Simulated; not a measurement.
# CHB (triplet): the correlation ladder at distance B1–C2 = 2.344 Å, 6-31G

How much of the correlation energy of CHB (triplet) does each wave-function method recover here?

The runs use an electronic-structure code, Gaussian basis; 6-31G, core rule «outside noble gas», up to 2 orbitals frozen.

Plan: UHF; CCSD(T) on ROHF; CCSD(T) on UHF; BCCD(T) on ROHF; CISD; CCSDT(Q) on ROHF; CCSDT(Q) on UHF; CISDTQ; CCSDTQ on ROHF; CCSDTQ on UHF; CASSCF and MRCISD+Q, 4 electrons in 4 orbitals; CASSCF and NEVPT2, 4 electrons in 4 orbitals; CASSCF and MRCISD+Q, 8 electrons in 9 orbitals; CASSCF and NEVPT2, 8 electrons in 9 orbitals; Full CI.

18 further runs of the same task are left out: 15 that didn't finish, 3 set aside as unsound or not needed.

### Step 1. What is computed

The geometry derives from a PBE0/def2-TZVP stationary point (not a proven minimum). One bond is set to the value named and the two fragments are kept rigid.

3 atoms, charge 0, spin multiplicity 3.

Atoms are counted from 1 here; the program's logs count them from 0.

Bond lengths: B1–H3 1.179 Å.

In the tables R marks a restricted open-shell determinant and U an unrestricted one; 'pair' is the active space of 4 electrons in 4 orbitals; 'valence' is the active space of 8 electrons in 9 orbitals; energies count from the table's Hartree-Fock row.

### Step 2. UHF

in.yaml

```yaml
crystal:
  periodic: [false, false, false]
  atoms:
    - {symbol: B, position_ang: [0.000000, 0.000000, 0.388429]}
    - {symbol: C, position_ang: [0.000000, 0.000000, -1.955571]}
    - {symbol: H, position_ang: [0.000000, 0.000000, 1.567141]}
basis:
  gaussian: {orbitals: 6-31G}
magnetization: {spin_polarized: true, initial_magnetization: 2}
hamiltonian: {xc: hf}
output: {orbitals: {seedname: orbitals}}
```

Command:

```sh
> dft run in.yaml --threads 1 --pin off --events-out ev --progress --plain --max-ram 2393MiB
```

What it wrote:

```text
Functional definition: HF
  name "HF"
  cite "Fock, Z. Phys. 61, 126 (1930) doi:10.1007/BF01340294"
  parent pbe
  exchange = exact_x
  correlation = 0
285 factors; integrals over basis functions are off by at most 2.5e-4 eV
mean field evaluation 1: about -1707.2114 eV, gradient 1.1e1 eV
mean field evaluation 2: about -1707.2110 eV, gradient 1.1e1 eV
mean field evaluation 4: about -1708.8376 eV, gradient 2.5e0 eV
mean field evaluation 8: about -1709.0710 eV, gradient 7.5e-3 eV
mean field evaluation 16: about -1709.1106 eV, gradient 5.6e-3 eV
mean field evaluation 32: about -1708.7971 eV, gradient 1.6e0 eV
mean field evaluation 64: about -1707.4271 eV, gradient 9.2e-1 eV
mean field evaluation 96: about -1703.6321 eV, gradient 6.5e0 eV
mean field -1709.11064813 eV, -62.8086578419 hartree, gradient 5.4e-5 eV, S^2 2.251390; 5 other end points of the search recorded, 0 dependent functions left out
reference -1709.11064813 eV, -62.8086578419 hartree; 7, 5 occupied and 13, 15 virtual orbitals, 285 factors
Total energy: -1709.11064813 eV, -62.8086578419 hartree
```

It took 0.24 s on 1 thread of Arm Neoverse V1, shared host.

From the report: ⟨S²⟩ of the determinant 2.251 (pure triplet: 2.00).

### Step 3. CCSD(T) on ROHF

Changes to in.yaml since step 2:

```diff
@@ -8,4 +8,3 @@
   gaussian: {orbitals: 6-31G}
-magnetization: {spin_polarized: true, initial_magnetization: 2}
-hamiltonian: {xc: hf}
-output: {orbitals: {seedname: orbitals}}
+magnetization: {spin_polarized: false, initial_magnetization: 2}
+correlation: {method: ccsd_t, electrons: outside_noble_gas}
```

Launched as before.

What it wrote (excerpt; [...] marks lines left out):

```text
Functional definition: HF
  name "HF"
  cite "Fock, Z. Phys. 61, 126 (1930) doi:10.1007/BF01340294"
  parent pbe
[...]
285 factors; integrals over basis functions are off by at most 2.5e-4 eV
[...]
mean field -1709.00748557 eV, -62.8048666877 hartree, gradient 2.5e-6 eV, S^2 2.000000; 10 other end points of the search recorded, 0 dependent functions left out
[...]
determinant -1709.00748557 eV, -62.8048666877 hartree, with singles and doubles -1712.12399574 eV, -62.9193963240 hartree
determinant -1707.33017133 eV, -62.7432265265 hartree, with singles and doubles -1710.85406464 eV, -62.8727272170 hartree
determinant -1707.16932305 eV, -62.7373154612 hartree, with singles and doubles -1710.20612414 eV, -62.8489158428 hartree
determinant -1706.08651821 eV, -62.6975231173 hartree, with singles and doubles -1709.18465256 eV, -62.8113774547 hartree
determinant -1705.64001661 eV, -62.6811144862 hartree, with singles and doubles -1708.41556523 eV, -62.7831140164 hartree
2 core orbitals not correlated: weight in the atoms' cores, before any rotation towards them, 1.000 or more for the frozen orbitals, at most 0.000 for the correlated occupied ones
reference -1709.00748557 eV, -62.8048666877 hartree; 5, 3 occupied and 13, 15 virtual orbitals, 285 factors
second order -1.94062528 eV of doubles, -0.03102959 eV of singles
cycle   1  -3.11394605 eV  change    2.6e-3 eV  update   6.9e-3
[...]
cycle  12  -3.13325076 eV  change   -5.4e-6 eV  update   3.6e-6
perturbative correction -0.14206325 eV, -0.0052207282 hartree
WARN: the results are in doubt because among natural orbitals full CI differs from the method by -0.081 eV
Total energy: -1712.28279958 eV, -62.9252322577 hartree
In doubt: among natural orbitals full CI differs from the method by -0.081 eV
```

Wall time 1.1 s (1 thread of Arm Neoverse V1, shared host).

From the report: correlation -3.2753 eV; T1 0.093; largest double amplitude 0.13. The program marks this result as in doubt; its last lines say why.

### Step 4. CCSD(T) on UHF

Changes to in.yaml since step 3:

```diff
@@ -8,3 +8,3 @@
   gaussian: {orbitals: 6-31G}
-magnetization: {spin_polarized: false, initial_magnetization: 2}
+magnetization: {spin_polarized: true, initial_magnetization: 2}
 correlation: {method: ccsd_t, electrons: outside_noble_gas}
```

Launched as before.

What it wrote (excerpt; [...] marks lines left out):

```text
Functional definition: HF
  name "HF"
  cite "Fock, Z. Phys. 61, 126 (1930) doi:10.1007/BF01340294"
  parent pbe
[...]
285 factors; integrals over basis functions are off by at most 2.5e-4 eV
[...]
mean field -1709.11064813 eV, -62.8086578419 hartree, gradient 2.8e-6 eV, S^2 2.251373; 23 other end points of the search recorded, 0 dependent functions left out
determinant -1709.11064813 eV, -62.8086578419 hartree, with singles and doubles -1712.07514077 eV, -62.9176009370 hartree
determinant -1708.16983444 eV, -62.7740835764 hartree, with singles and doubles -1711.61364757 eV, -62.9006413747 hartree
determinant -1707.89686434 eV, -62.7640521103 hartree, with singles and doubles -1711.78197801 eV, -62.9068274044 hartree
determinant -1707.83909613 eV, -62.7619291680 hartree, with singles and doubles -1710.81751200 eV, -62.8713839321 hartree
[...]
determinant -1708.16983444 eV, -62.7740835764 hartree, with singles and doubles -1711.95710828 eV, -62.9132633231 hartree
determinant -1707.89686434 eV, -62.7640521103 hartree, with singles and doubles -1711.97830430 eV, -62.9140422625 hartree
determinant -1709.07101940 eV, -62.8072015131 hartree, with singles and doubles -1712.12255617 eV, -62.9193434209 hartree
2 core orbitals not correlated: weight in the atoms' cores, before any rotation towards them, 1.000 or more for the frozen orbitals, at most 0.000 for the correlated occupied ones
reference -1709.11064813 eV, -62.8086578419 hartree; 5, 3 occupied and 13, 15 virtual orbitals, 285 factors
second order -1.78727111 eV of doubles, -0.00000000 eV of singles
cycle   1  -3.01489260 eV  change    2.4e-6 eV  update   4.2e-6
[...]
cycle   4  -3.01487622 eV  change    4.6e-6 eV  update   1.5e-6
perturbative correction -0.14839656 eV, -0.0054534730 hartree
WARN: the results are in doubt because among natural orbitals full CI differs from the method by -0.087 eV
Total energy: -1712.27392091 eV, -62.9249059724 hartree
In doubt: among natural orbitals full CI differs from the method by -0.087 eV
```

It took 1.7 s on 1 thread of Arm Neoverse V1, shared host.

From the report: ⟨S²⟩ of the determinant 2.251 (pure triplet: 2.00); correlation -3.1633 eV; T1 0.116; largest double amplitude 0.13. Mind the lines of doubt at the end of the log.

### Step 5. BCCD(T) on ROHF

Changes to in.yaml since step 4:

```diff
@@ -8,3 +8,3 @@
   gaussian: {orbitals: 6-31G}
-magnetization: {spin_polarized: true, initial_magnetization: 2}
-correlation: {method: ccsd_t, electrons: outside_noble_gas}
+magnetization: {spin_polarized: false, initial_magnetization: 2}
+correlation: {method: bccd_t, electrons: outside_noble_gas}
```

Same command.

What it wrote (excerpt; [...] marks lines left out):

```text
Functional definition: HF
  name "HF"
  cite "Fock, Z. Phys. 61, 126 (1930) doi:10.1007/BF01340294"
  parent pbe
[...]
285 factors; integrals over basis functions are off by at most 2.5e-4 eV
[...]
mean field -1709.00748557 eV, -62.8048666877 hartree, gradient 2.5e-6 eV, S^2 2.000000; 10 other end points of the search recorded, 0 dependent functions left out
[...]
determinant -1709.00748557 eV, -62.8048666877 hartree, with singles and doubles -1712.12399574 eV, -62.9193963240 hartree
determinant -1707.33017133 eV, -62.7432265265 hartree, with singles and doubles -1710.85406464 eV, -62.8727272170 hartree
determinant -1707.16932305 eV, -62.7373154612 hartree, with singles and doubles -1710.20612414 eV, -62.8489158428 hartree
determinant -1706.08651821 eV, -62.6975231173 hartree, with singles and doubles -1709.18465256 eV, -62.8113774547 hartree
determinant -1705.64001661 eV, -62.6811144862 hartree, with singles and doubles -1708.41556523 eV, -62.7831140164 hartree
2 core orbitals not correlated: weight in the atoms' cores, before any rotation towards them, 1.000 or more for the frozen orbitals, at most 0.000 for the correlated occupied ones
reference -1709.00748557 eV, -62.8048666877 hartree; 5, 3 occupied and 13, 15 virtual orbitals, 285 factors
second order -1.94062528 eV of doubles, -0.03102959 eV of singles
cycle   1  -3.09051371 eV  change    2.6e-2 eV  update   7.1e-2
[...]
cycle  15  -2.99127911 eV  change   -2.2e-6 eV  update   2.3e-6
perturbative correction -0.22260051 eV, -0.0081804179 hartree
WARN: the results are in doubt because among natural orbitals full CI differs from the method by -0.167 eV
Total energy: -1712.22136519 eV, -62.9229745854 hartree
In doubt: among natural orbitals full CI differs from the method by -0.167 eV
```

Run time: 1.2 s. Hardware: 1 thread of Arm Neoverse V1, shared host.

From the report: correlation -3.2139 eV; largest double amplitude 0.11. Mind the lines of doubt at the end of the log.

### Step 6. CISD

Changes to in.yaml since step 5:

```diff
@@ -9,2 +9,2 @@
 magnetization: {spin_polarized: false, initial_magnetization: 2}
-correlation: {method: bccd_t, electrons: outside_noble_gas}
+correlation: {active_space: {ras: {orbitals: [3, 2, 13], electrons: 8, max_holes: 2, max_particles: 2}, fixed_orbitals: true}}
```

The command is unchanged.

What it wrote:

```text
Functional definition: HF
  name "HF"
  cite "Fock, Z. Phys. 61, 126 (1930) doi:10.1007/BF01340294"
  parent pbe
  exchange = exact_x
  correlation = 0
285 factors; integrals over basis functions are off by at most 2.5e-4 eV
mean field evaluation 1: about -1707.2234 eV, gradient 1.3e1 eV
mean field evaluation 2: about -1707.2228 eV, gradient 1.3e1 eV
mean field evaluation 4: about -1708.7193 eV, gradient 6.3e0 eV
mean field evaluation 8: about -1709.0074 eV, gradient 9.5e-2 eV
mean field evaluation 16: about -1707.3320 eV, gradient 2.4e-3 eV
mean field evaluation 32: about -1709.0091 eV, gradient 4.8e-2 eV
mean field evaluation 64: about -1706.5491 eV, gradient 1.3e1 eV
mean field -1709.00748557 eV, -62.8048666877 hartree, gradient 2.5e-6 eV, S^2 2.000000; 7 other end points of the search recorded, 0 dependent functions left out
reference -1709.00748557 eV, -62.8048666877 hartree; 7, 5 occupied and 13, 15 virtual orbitals, 285 factors
state -1711.90056119 eV, -62.9111852558 hartree
Total energy: -1711.90056119 eV, -62.9111852558 hartree
```

It took 0.75 s on 1 thread of Arm Neoverse V1, shared host.

From the report: 3,908 determinants.

### Step 7. CCSDT(Q) on ROHF

Changes to in.yaml since step 6:

```diff
@@ -9,2 +9,2 @@
 magnetization: {spin_polarized: false, initial_magnetization: 2}
-correlation: {active_space: {ras: {orbitals: [3, 2, 13], electrons: 8, max_holes: 2, max_particles: 2}, fixed_orbitals: true}}
+correlation: {method: ccsdt_q, electrons: outside_noble_gas}
```

The command is unchanged.

What it wrote (excerpt; [...] marks lines left out):

```text
Functional definition: HF
  name "HF"
  cite "Fock, Z. Phys. 61, 126 (1930) doi:10.1007/BF01340294"
  parent pbe
[...]
442 factors; integrals over basis functions are off by at most 9.5e-8 eV
[...]
mean field -1709.00750682 eV, -62.8048674687 hartree, gradient 2.5e-6 eV, S^2 2.000000; 10 other end points of the search recorded, 0 dependent functions left out
[...]
determinant -1709.00750682 eV, -62.8048674687 hartree, with singles and doubles -1712.12403890 eV, -62.9193979104 hartree
determinant -1707.33019897 eV, -62.7432275422 hartree, with singles and doubles -1710.85408563 eV, -62.8727279882 hartree
determinant -1707.16936493 eV, -62.7373170002 hartree, with singles and doubles -1710.20617335 eV, -62.8489176512 hartree
determinant -1706.08656756 eV, -62.6975249307 hartree, with singles and doubles -1709.18472560 eV, -62.8113801389 hartree
determinant -1705.64007115 eV, -62.6811164906 hartree, with singles and doubles -1708.41562574 eV, -62.7831162401 hartree
2 core orbitals not correlated: weight in the atoms' cores, before any rotation towards them, 1.000 or more for the frozen orbitals, at most 0.000 for the correlated occupied ones
reference -1709.00750682 eV, -62.8048674687 hartree; 5, 3 occupied and 13, 15 virtual orbitals, 442 factors
second order -1.94064844 eV of doubles, -0.03102901 eV of singles
cycle   1  -2.51638478 eV  change   -5.4e-1 eV  update   9.1e-2
[...]
cycle  26  -3.36864050 eV  change   -8.2e-8 eV  update   2.5e-7
perturbative correction -0.02395632 eV, -0.0008803786 hartree
Total energy: -1712.40010364 eV, -62.9295431022 hartree
```

Wall time 3.5 s (1 thread of Arm Neoverse V1, shared host).

From the report: correlation -3.3926 eV; T1 0.111; largest double amplitude 0.17.

### Step 8. CCSDT(Q) on UHF

Changes to in.yaml since step 7:

```diff
@@ -8,3 +8,3 @@
   gaussian: {orbitals: 6-31G}
-magnetization: {spin_polarized: false, initial_magnetization: 2}
+magnetization: {spin_polarized: true, initial_magnetization: 2}
 correlation: {method: ccsdt_q, electrons: outside_noble_gas}
```

Same command.

What it wrote (excerpt; [...] marks lines left out):

```text
Functional definition: HF
  name "HF"
  cite "Fock, Z. Phys. 61, 126 (1930) doi:10.1007/BF01340294"
  parent pbe
[...]
442 factors; integrals over basis functions are off by at most 9.5e-8 eV
[...]
mean field -1709.11067185 eV, -62.8086587137 hartree, gradient 1.8e-6 eV, S^2 2.251384; 22 other end points of the search recorded, 0 dependent functions left out
determinant -1709.11067185 eV, -62.8086587137 hartree, with singles and doubles -1712.07518072 eV, -62.9176024051 hartree
determinant -1708.16987866 eV, -62.7740852017 hartree, with singles and doubles -1711.61369721 eV, -62.9006431992 hartree
determinant -1707.89690350 eV, -62.7640535493 hartree, with singles and doubles -1711.78202218 eV, -62.9068290275 hartree
determinant -1707.83914158 eV, -62.7619308380 hartree, with singles and doubles -1710.81753618 eV, -62.8713848209 hartree
[...]
determinant -1709.11067185 eV, -62.8086587137 hartree, with singles and doubles -1712.12558663 eV, -62.9194547882 hartree
determinant -1708.16987866 eV, -62.7740852017 hartree, with singles and doubles -1711.95715200 eV, -62.9132649296 hartree
determinant -1707.89690350 eV, -62.7640535493 hartree, with singles and doubles -1711.97834727 eV, -62.9140438416 hartree
determinant -1709.07103883 eV, -62.8072022271 hartree, with singles and doubles -1712.12260129 eV, -62.9193450789 hartree
2 core orbitals not correlated: weight in the atoms' cores, before any rotation towards them, 1.000 or more for the frozen orbitals, at most 0.000 for the correlated occupied ones
reference -1709.11067185 eV, -62.8086587137 hartree; 5, 3 occupied and 13, 15 virtual orbitals, 442 factors
second order -1.78728498 eV of doubles, -0.00000000 eV of singles
cycle   1  -2.28310259 eV  change   -5.0e-1 eV  update   8.7e-2
[...]
cycle  36  -3.26546704 eV  change   -1.4e-7 eV  update   3.0e-7
perturbative correction -0.03442110 eV, -0.0012649522 hartree
Total energy: -1712.41055999 eV, -62.9299273660 hartree
```

Run time: 4.2 s. Hardware: 1 thread of Arm Neoverse V1, shared host.

From the report: ⟨S²⟩ of the determinant 2.251 (pure triplet: 2.00); correlation -3.2999 eV; T1 0.137; largest double amplitude 0.17.

### Step 9. CISDTQ

Changes to in.yaml since step 8:

```diff
@@ -8,3 +8,3 @@
   gaussian: {orbitals: 6-31G}
-magnetization: {spin_polarized: true, initial_magnetization: 2}
-correlation: {method: ccsdt_q, electrons: outside_noble_gas}
+magnetization: {spin_polarized: false, initial_magnetization: 2}
+correlation: {active_space: {ras: {orbitals: [3, 2, 13], electrons: 8, max_holes: 4, max_particles: 4}, fixed_orbitals: true}}
```

Same command.

What it wrote:

```text
Functional definition: HF
  name "HF"
  cite "Fock, Z. Phys. 61, 126 (1930) doi:10.1007/BF01340294"
  parent pbe
  exchange = exact_x
  correlation = 0
285 factors; integrals over basis functions are off by at most 2.5e-4 eV
mean field evaluation 1: about -1707.2234 eV, gradient 1.3e1 eV
mean field evaluation 2: about -1707.2228 eV, gradient 1.3e1 eV
mean field evaluation 4: about -1708.7193 eV, gradient 6.3e0 eV
mean field evaluation 8: about -1709.0074 eV, gradient 9.5e-2 eV
mean field evaluation 16: about -1707.3320 eV, gradient 2.4e-3 eV
mean field evaluation 32: about -1709.0091 eV, gradient 4.8e-2 eV
mean field evaluation 64: about -1706.5491 eV, gradient 1.3e1 eV
mean field -1709.00748557 eV, -62.8048666877 hartree, gradient 2.5e-6 eV, S^2 2.000000; 7 other end points of the search recorded, 0 dependent functions left out
reference -1709.00748557 eV, -62.8048666877 hartree; 7, 5 occupied and 13, 15 virtual orbitals, 285 factors
state -1712.36109327 eV, -62.9281094976 hartree
Total energy: -1712.36109327 eV, -62.9281094976 hartree
```

It took 6 s on 1 thread of Arm Neoverse V1, shared host.

From the report: 276,300 determinants.

### Step 10. CCSDTQ on ROHF

Changes to in.yaml since step 9:

```diff
@@ -9,2 +9,2 @@
 magnetization: {spin_polarized: false, initial_magnetization: 2}
-correlation: {active_space: {ras: {orbitals: [3, 2, 13], electrons: 8, max_holes: 4, max_particles: 4}, fixed_orbitals: true}}
+correlation: {method: ccsdtq, electrons: outside_noble_gas}
```

Launched as before.

What it wrote (excerpt; [...] marks lines left out):

```text
Functional definition: HF
  name "HF"
  cite "Fock, Z. Phys. 61, 126 (1930) doi:10.1007/BF01340294"
  parent pbe
[...]
442 factors; integrals over basis functions are off by at most 9.5e-8 eV
[...]
mean field -1709.00750682 eV, -62.8048674687 hartree, gradient 2.5e-6 eV, S^2 2.000000; 10 other end points of the search recorded, 0 dependent functions left out
[...]
determinant -1709.00750682 eV, -62.8048674687 hartree, with singles and doubles -1712.12403890 eV, -62.9193979104 hartree
determinant -1707.33019897 eV, -62.7432275422 hartree, with singles and doubles -1710.85408563 eV, -62.8727279882 hartree
determinant -1707.16936493 eV, -62.7373170002 hartree, with singles and doubles -1710.20617335 eV, -62.8489176512 hartree
determinant -1706.08656756 eV, -62.6975249307 hartree, with singles and doubles -1709.18472560 eV, -62.8113801389 hartree
determinant -1705.64007115 eV, -62.6811164906 hartree, with singles and doubles -1708.41562574 eV, -62.7831162401 hartree
2 core orbitals not correlated: weight in the atoms' cores, before any rotation towards them, 1.000 or more for the frozen orbitals, at most 0.000 for the correlated occupied ones
reference -1709.00750682 eV, -62.8048674687 hartree; 5, 3 occupied and 13, 15 virtual orbitals, 442 factors
second order -1.94064844 eV of doubles, -0.03102901 eV of singles
cycle   1  -2.51638478 eV  change   -5.4e-1 eV  update   9.1e-2
[...]
cycle  31  -3.37191694 eV  change    2.8e-7 eV  update   9.5e-7
Total energy: -1712.37942376 eV, -62.9287831308 hartree
```

Wall time 32 s (1 thread of Arm Neoverse V1, shared host).

From the report: correlation -3.3719 eV; T1 0.109; largest double amplitude 0.17.

### Step 11. CCSDTQ on UHF

Changes to in.yaml since step 10:

```diff
@@ -8,3 +8,3 @@
   gaussian: {orbitals: 6-31G}
-magnetization: {spin_polarized: false, initial_magnetization: 2}
+magnetization: {spin_polarized: true, initial_magnetization: 2}
 correlation: {method: ccsdtq, electrons: outside_noble_gas}
```

The command is unchanged.

What it wrote (excerpt; [...] marks lines left out):

```text
Functional definition: HF
  name "HF"
  cite "Fock, Z. Phys. 61, 126 (1930) doi:10.1007/BF01340294"
  parent pbe
[...]
442 factors; integrals over basis functions are off by at most 9.5e-8 eV
[...]
mean field -1709.11067185 eV, -62.8086587137 hartree, gradient 1.8e-6 eV, S^2 2.251384; 22 other end points of the search recorded, 0 dependent functions left out
determinant -1709.11067185 eV, -62.8086587137 hartree, with singles and doubles -1712.07518072 eV, -62.9176024051 hartree
determinant -1708.16987866 eV, -62.7740852017 hartree, with singles and doubles -1711.61369721 eV, -62.9006431992 hartree
determinant -1707.89690350 eV, -62.7640535493 hartree, with singles and doubles -1711.78202218 eV, -62.9068290275 hartree
determinant -1707.83914158 eV, -62.7619308380 hartree, with singles and doubles -1710.81753618 eV, -62.8713848209 hartree
[...]
determinant -1709.11067185 eV, -62.8086587137 hartree, with singles and doubles -1712.12558663 eV, -62.9194547882 hartree
determinant -1708.16987866 eV, -62.7740852017 hartree, with singles and doubles -1711.95715200 eV, -62.9132649296 hartree
determinant -1707.89690350 eV, -62.7640535493 hartree, with singles and doubles -1711.97834727 eV, -62.9140438416 hartree
determinant -1709.07103883 eV, -62.8072022271 hartree, with singles and doubles -1712.12260129 eV, -62.9193450789 hartree
2 core orbitals not correlated: weight in the atoms' cores, before any rotation towards them, 1.000 or more for the frozen orbitals, at most 0.000 for the correlated occupied ones
reference -1709.11067185 eV, -62.8086587137 hartree; 5, 3 occupied and 13, 15 virtual orbitals, 442 factors
second order -1.78728498 eV of doubles, -0.00000000 eV of singles
cycle   1  -2.28310259 eV  change   -5.0e-1 eV  update   8.7e-2
[...]
cycle  45  -3.26940225 eV  change   -1.5e-7 eV  update   2.2e-7
Total energy: -1712.38007410 eV, -62.9288070303 hartree
```

Wall time 44 s (1 thread of Arm Neoverse V1, shared host).

From the report: ⟨S²⟩ of the determinant 2.251 (pure triplet: 2.00); correlation -3.2694 eV; T1 0.136; largest double amplitude 0.17.

(Part 1 of 2 ends here.)
